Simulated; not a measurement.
System: CH₆Si, charge 0, singlet. CH6Si (methylsilane, SMILES C[SiH3]).
B3LYP-D3(BJ)/def2-TZVP minimum from the program:
```
Si
H 1 1.4834
H 1 1.4834 2 108.30
H 1 1.4834 2 108.30 3 -117.24
C 1 1.8761 2 110.62 4 -121.38
H 5 1.0915 1 110.87 2 60.00
H 5 1.0915 6 108.04 1 -121.68
H 5 1.0915 6 108.04 7 -116.65
```

Total energies in hartree. Open shells are spin-unrestricted; no spin-orbit coupling. Cores are frozen in correlated methods. No relativity. For partners of very few electrons the exact lower level stands in for a higher one.

| species | HF/cc-pV(T+d)Z | CCSD(T)/cc-pV(T+d)Z | HF/cc-pV(Q+d)Z | CCSD(T)/cc-pV(Q+d)Z | CCSDT(Q)/cc-pV(T+d)Z |
|---|---|---|---|---|---|
| 1: CH6Si (methylsilane, SMILES [SiH3]C) | -330.32571 | -330.69426 | -330.33210 | -330.71844 | -330.69557 |
| 2: C (triplet) | -37.69157 | -37.78076 | -37.69331 | -37.78654 | -37.78126 |
| 3: Si (triplet) | -288.85649 | -288.93344 | -288.85845 | -288.93781 | -288.93426 |
| 4: H (doublet) | -0.49981 | -0.49981 | -0.49995 | -0.49995 | -0.49981 |

Problem. Work out the enthalpy of formation at 298 K (by atomisation, with harmonic B3LYP-D3(BJ) thermal terms and the atoms' measured values of the G2/97 table; no spin-orbit terms) in kJ/mol: take Hartree-Fock from cc-pV(Q+d)Z, extrapolate the CCSD(T) correlation energy as X^-3 (X = 3, 4), and add CCSDT(Q) - CCSD(T) in cc-pV(T+d)Z. The further terms named in the bracket sum to +0.98920 hartree. 1 hartree = 2625.5 kJ/mol.

Solution. 
Species 1: correlation (64·(-0.38634) - 27·(-0.36855))/37 = -0.39932; step -0.00131; E1 = -330.33210 + (-0.39932) + (-0.00131) = -330.73273
Species 2: correlation (64·(-0.09323) - 27·(-0.08919))/37 = -0.09618; step -0.00050; E2 = -37.69331 + (-0.09618) + (-0.00050) = -37.78999
Species 3: correlation (64·(-0.07936) - 27·(-0.07695))/37 = -0.08112; step -0.00082; E3 = -288.85845 + (-0.08112) + (-0.00082) = -288.94039
Species 4: correlation (64·(0.00000) - 27·(0.00000))/37 = 0.00000; step +0.00000; E4 = -0.49995 + (0.00000) + (+0.00000) = -0.49995
+1·E1 -1·E2 -1·E3 -6·E4 +0.98920 = -0.01345 hartree = -35.3 kJ/mol. Measured: -7.0 kcal/mol, -29.3 kJ/mol (G2/97 table in ASE (Curtiss et al.)); atomic spin-orbit terms, which the calculations lack, would raise the computed values. The composite differs from it by -6.0 kJ/mol; core, relativistic and spin-orbit terms are not in it.
